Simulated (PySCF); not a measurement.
# 1,1,1,2-tetrafluoroethane (C2H2F4): NMR shifts and spin-spin couplings

Aim: predict the NMR shifts and spin-spin couplings of 1,1,1,2-tetrafluoroethane (C2H2F4) (`FCC(F)(F)F`).

Programs: PySCF 2.14.0, with density-fitted response routines of our own. Each step states its level of theory. These are calculated values for one molecule in the gas phase, unless marked as measured. Atoms count from 0, in the outputs and in this text.

**Measured values to compare with.**

From Wikipedia, Fluorine-19 nuclear magnetic resonance spectroscopy: ¹⁹F shift of F0 against CFCl3 (phase not stated) -241 ppm.

How close the calculation comes is told below.

### 1 The starting structure

8 atoms, charge 0, multiplicity 1; geometry from: GFN2-xTB.

Bonds of the start (Å): F0–C1 1.36, C1–C2 1.53, C2–F3 1.33, C2–F4 1.33, C2–F5 1.34, C1–H6 1.10, C1–H7 1.10.

### 2 Shielding tensors: PBE0/pcSseg-1

What the job is given:

```
{"job": {"kind": "nmr", "xc": "PBE0", "basis": "pcSseg-1"}, "charge": 0, "multiplicity": 1}
F      1.260688    -1.258495     0.012078
C      0.802673     0.019982     0.010256
C     -0.727633     0.031751    -0.014975
F     -1.264392    -0.567147     1.048058
F     -1.228410    -0.555179    -1.102007
F     -1.165252     1.300797    -0.014807
H      1.180779     0.522644    -0.886089
H      1.150603     0.515060     0.922921
```

Level: GIAO PBE0/pcSseg-1 NMR shielding, non-relativistic, gas phase.

Standard output:

```text
coarse grid: 7760 points
cycle   1  E = -476.0823095101  dE =  9.068e-01  |g| = 9.457e-01  |ddm| = 2.321e+00
cycle   2  E = -475.9152780131  dE =  1.670e-01  |g| = 1.444e+00  |ddm| = 1.081e+00
cycle   3  E = -476.2274811518  dE = -3.122e-01  |g| = 4.288e-02  |ddm| = 6.622e-01
cycle   4  E = -476.2276691138  dE = -1.880e-04  |g| = 2.792e-02  |ddm| = 3.444e-02
cycle   5  E = -476.2277975499  dE = -1.284e-04  |g| = 7.548e-03  |ddm| = 1.715e-02
cycle   6  E = -476.2278052319  dE = -7.682e-06  |g| = 1.880e-03  |ddm| = 4.096e-03
final grid: 79576 points
cycle   7  E = -476.2862587148  dE = -3.332e-05  |g| = 6.244e-03  |ddm| = 1.461e-02
cycle   8  E = -476.2862529311  dE =  5.784e-06  |g| = 8.960e-03  |ddm| = 7.799e-03
cycle   9  E = -476.2862659541  dE = -1.302e-05  |g| = 5.945e-04  |ddm| = 4.233e-03
cycle  10  E = -476.2862660145  dE = -6.035e-08  |g| = 1.448e-04  |ddm| = 4.919e-04
cycle  11  E = -476.2862660175  dE = -3.086e-09  |g| = 5.372e-05  |ddm| = 1.069e-04
cycle  12  E = -476.2862660179  dE = -3.814e-10  |g| = 1.353e-05  |ddm| = 3.241e-05
converged SCF energy = -476.2862660179

GIAO shielding tensors (ppm)
atom      isotropic    diamagn.    paramagn.     s11        s22        s33       span
  0 F      440.588     469.671     -29.082    415.664    426.677    479.424     63.761
  1 C      103.044     242.752    -139.708     80.436     84.001    144.695     64.259
  2 C       55.525     239.970    -184.445     51.060     53.326     62.189     11.128
  3 F      263.986     472.329    -208.344    181.077    266.086    344.794    163.718
  4 F      263.953     472.318    -208.365    181.035    266.018    344.805    163.770
  5 F      264.479     472.786    -208.306    179.957    268.687    344.794    164.837
  6 H       26.807      27.529      -0.721     23.158     27.125     30.139      6.981
  7 H       26.809      27.534      -0.725     23.158     27.130     30.140      6.982
```

Run time: 5.4 s. Hardware: 1 thread, shared host.

Shifts follow as δ = σ(reference) − σ, with reference shieldings (ppm) from runs at the same level and on the same kind of geometry: ¹H TMS 31.72, ¹³C TMS 186.9, ¹⁹F CFCl3 170.9. The references are single molecules in the gas phase, so shifts against H2O, NH3, PH3, H3PO4 or CFCl3 are not on the usual liquid scales and can be off by tens of ppm. Atoms listed in one row are averaged.

```tsv
atoms	environment	σ (ppm)	δ (ppm)	δ scaled to CDCl3	measured
C2	CF3 carbon	55.5	131.4	126.3	–
C1	sp3 CH2 bonded to F	103.0	83.9	80.0	–
H6, H7	hydrogen on an sp3 CH2 bonded to F	26.81	4.91	4.73	–
F3, F4, F5	fluorine of a CF3 group	264.1	-93.2	–	–
F0	fluorine on an sp3 carbon	440.6	-269.6	–	-241.0
```

The scaled column applies a straight-line fit of computed shieldings to shifts measured in CDCl3, and one for carbons that bear F (root-mean-square error 0.16 ppm for H, 1.9 ppm for C).

Sources of the measured values: Wikipedia, Fluorine-19 nuclear magnetic resonance spectroscopy, against CFCl3.

Charges from the same density, by scheme (e):

```tsv
atoms	Mulliken	IAO	Hirshfeld	ESP fit
F0	-0.31	-0.30	-0.11	-0.16
C1	0.13	0.00	0.01	-0.14
C2	0.71	0.80	0.25	0.54
F3, F4, F5	-0.26	-0.28	-0.09	-0.18
```

Mayer bond orders: F0–C1 0.93, C1–C2 0.99, C2–F3 1.02, C2–F4 1.02, C2–F5 0.99.

### 3 Indirect couplings: B3LYP/pcJ-1

Settings changed since step 2:

```diff
@@ -1,2 +1,2 @@
-{"job": {"kind": "nmr", "xc": "PBE0", "basis": "pcSseg-1"}, "charge": 0, "multiplicity": 1}
+{"job": {"kind": "j", "xc": "B3LYP", "basis": "pcJ-1"}, "charge": 0, "multiplicity": 1}
 F      1.260688    -1.258495     0.012078
```

Level: B3LYP/pcJ-1 indirect spin-spin coupling, non-relativistic, gas phase.

Standard output:

```text
coarse grid: 7760 points
cycle   1  E = -476.5829073056  dE =  8.638e-01  |g| = 1.004e+00  |ddm| = 2.272e+00
cycle   2  E = -476.3474598037  dE =  2.354e-01  |g| = 1.648e+00  |ddm| = 1.176e+00
cycle   3  E = -476.7378914431  dE = -3.904e-01  |g| = 5.090e-02  |ddm| = 7.404e-01
cycle   4  E = -476.7380879036  dE = -1.965e-04  |g| = 3.861e-02  |ddm| = 4.299e-02
cycle   5  E = -476.7383366505  dE = -2.487e-04  |g| = 9.092e-03  |ddm| = 2.188e-02
cycle   6  E = -476.7383467757  dE = -1.013e-05  |g| = 2.597e-03  |ddm| = 4.995e-03
cycle   7  E = -476.7383478683  dE = -1.093e-06  |g| = 3.373e-04  |ddm| = 1.719e-03
final grid: 79576 points
cycle   8  E = -476.7907709650  dE = -1.765e-04  |g| = 6.494e-03  |ddm| = 1.191e-02
cycle   9  E = -476.7907640347  dE =  6.930e-06  |g| = 9.325e-03  |ddm| = 7.121e-03
cycle  10  E = -476.7907770151  dE = -1.298e-05  |g| = 5.660e-04  |ddm| = 4.220e-03
cycle  11  E = -476.7907770401  dE = -2.503e-08  |g| = 3.827e-04  |ddm| = 5.626e-04
cycle  12  E = -476.7907770660  dE = -2.585e-08  |g| = 3.728e-05  |ddm| = 2.494e-04
cycle  13  E = -476.7907770661  dE = -1.360e-10  |g| = 1.853e-05  |ddm| = 2.337e-05
converged SCF energy = -476.7907770661

Indirect spin-spin couplings (Hz)
  i      j    bonds     total        FC       PSO       DSO        SD
  0 F    1 C    1   -246.858  -291.919    23.561     0.823    20.676
  0 F    2 C    2     21.725    25.397    -4.916     0.300     0.944
  0 F    3 F    3    -18.053    -3.706   -13.289    -0.044    -1.014
  0 F    4 F    3    -18.047    -3.695   -13.266    -0.045    -1.041
  0 F    5 F    3    -31.471   -24.424   -22.208    -1.593    16.754
  0 F    6 H    2     52.078    46.095    10.493    -1.076    -3.434
  0 F    7 H    2     52.078    46.086    10.499    -1.078    -3.430
  1 C    2 C    1     72.651    72.198    -1.217     0.440     1.230
  1 C    3 F    2     31.986    32.058    -1.936     0.063     1.801
  1 C    4 F    2     32.050    32.121    -1.934     0.063     1.800
  1 C    5 F    2     51.529    54.911    -3.123     0.136    -0.395
  1 C    6 H    1    160.325   159.449    -0.553     1.201     0.228
  1 C    7 H    1    160.335   159.459    -0.553     1.201     0.228
  2 C    3 F    1   -355.760  -327.900   -37.740     1.429     8.450
  2 C    4 F    1   -355.806  -327.950   -37.738     1.429     8.453
  2 C    5 F    1   -338.674  -316.632   -33.452     1.406    10.004
  2 C    6 H    2     -1.837    -1.993    -0.266     0.356     0.066
  2 C    7 H    2     -1.840    -1.996    -0.267     0.356     0.066
  3 F    4 F    2     44.395    43.378   -46.036    -0.397    47.450
  3 F    5 F    2     85.270    47.010   -14.805    -0.417    53.482
  3 F    6 H    3     23.882    24.090     1.980    -2.177    -0.010
  3 F    7 H    3      1.226     0.509     0.960     0.074    -0.317
  4 F    5 F    2     85.058    46.658   -14.650    -0.419    53.467
  4 F    6 H    3      1.259     0.544     0.955     0.078    -0.319
  4 F    7 H    3     23.940    24.148     1.980    -2.177    -0.011
  5 F    6 H    3     -2.173    -2.217     0.556     0.119    -0.631
  5 F    7 H    3     -2.149    -2.191     0.551     0.124    -0.634
  6 H    7 H    2    -10.329   -10.746     2.091    -1.971     0.297
```

Wall time 21 s (1 thread, shared host).

Couplings of 1 Hz or more, nine at most for each number of bonds, with means over like pairs (isotopes 13C, 19F, 1H):

```tsv
pair	bonds	J (Hz)	Fermi contact (Hz)	measured size
C2–F3	1	-350.1	-324.2	–
F0–C1	1	-246.9	-291.9	–
C1–H6	1	160.3	159.5	–
C1–C2	1	72.7	72.2	–
F3–F4	2	71.6	45.7	–
F0–H6	2	52.1	46.1	45.9
C1–F3	2	38.5	39.7	–
F0–C2	2	21.7	25.4	–
H6–H7	2	-10.3	-10.7	–
C2–H6	2	-1.8	-2.0	–
F0–F3	3	-22.5	-10.6	16.1
F3–H6	3	7.7	7.5	7.9
```

Measured values: solution; Gryff-Keller and Szczecinski, RSC Adv. 2016, 6, 82783.

Shifts (PBE0/pcSseg-1, scaled to CDCl3) and these couplings together give the proton spectrum at 300 MHz below. H–H couplings in it are scaled by factors fitted to measured ones, so they differ from the table.

¹H NMR δ 4.73 (dq, J = 52.1, 7.7 Hz, 2H). The letters are first-order; like nuclei with unlike couplings give more lines.

### 4 Summary of results

| quantity | value |
| --- | --- |
| ¹³C shifts against TMS (PBE0/pcSseg-1) | 131.4, 83.9 ppm |
| ¹H shifts against TMS (PBE0/pcSseg-1, means over atoms taken as alike) | 4.91 ppm |
| ¹⁹F shifts against CFCl3 (PBE0/pcSseg-1, means over atoms taken as alike) | -93.2, -269.6 ppm |
| measured, and computed on the same scale | F0 δ -241.0, -269.6 ppm |
| largest coupling of the table (B3LYP/pcJ-1) | ¹J(C,F) C2–F3, -350.1 Hz |

What this shows: At PBE0/pcSseg-1: Shielding is most anisotropic at F3, F4, F5 (span 164 ppm, paramagnetic term -208 ppm). The one measured ¹⁹F shift is missed by -28.6 ppm (computed less measured, unscaled). Vibration, temperature and solvent are missing from the calculation, so part of the miss against the measured shifts is not the functional's. In the run at B3LYP/pcJ-1, the largest coupling of the table is C2–F3 (mean over like pairs), -350.1 Hz, of which the Fermi-contact term gives -324.2 Hz. Density functionals describe couplings to fluorine poorly, F–F couplings above all, so those rows are rough. The 3 measured couplings differ from the computed sizes by 4.3 Hz on average; vibrational averaging and surroundings are not included.
